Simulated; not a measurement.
## Chalcopyrite AgAlS2

The numbers are results of LDA+SOC (PAW), not measurements.

Numerical settings: plane-wave cutoff 520 eV, 8×8×8 k mesh, Fermi–Dirac smearing 0.01 eV, PAW data made under PBE.

Cell (measured lattice):

```cif
data_Ag2Al2S4
_chemical_formula_sum 'Al2 Ag2 S4'
_space_group_name_H-M_alt 'P 1'
_space_group_IT_number 1
_cell_length_a 6.48178
_cell_length_b 6.48178
_cell_length_c 6.48178
_cell_angle_alpha 127.634
_cell_angle_beta 127.634
_cell_angle_gamma 77.218
loop_
_space_group_symop_operation_xyz
  'x, y, z'
loop_
_atom_site_label
_atom_site_type_symbol
_atom_site_fract_x
_atom_site_fract_y
_atom_site_fract_z
_atom_site_occupancy
Al1 Al 0.50000 0.50000 0.00000 1
Al2 Al 0.25000 0.75000 0.50000 1
Ag1 Ag 0.00000 0.00000 0.00000 1
Ag2 Ag 0.75000 0.25000 0.50000 1
S1 S 0.87500 0.83722 0.46222 1
S2 S 0.16278 0.62500 0.03778 1
S3 S 0.37500 0.41278 0.53778 1
S4 S 0.58722 0.12500 0.96222 1
```

```
Item                Result
--------  ----------------
band gap  1.73 eV (direct)
```

Measured, for comparison: band gap 3.6 eV (temperature not stated, not corrected to a static lattice, direct or pseudo-direct at Γ; as tabulated in Ghosh et al. (2024), arXiv:2401.16805). Computed (rounded) less measured: band gap -1.87 eV.

Note: cell and atoms aren't relaxed at this level (largest force component 0.07 eV/Å, pressure -2.6 GPa).

The program is a code for electronic structure.
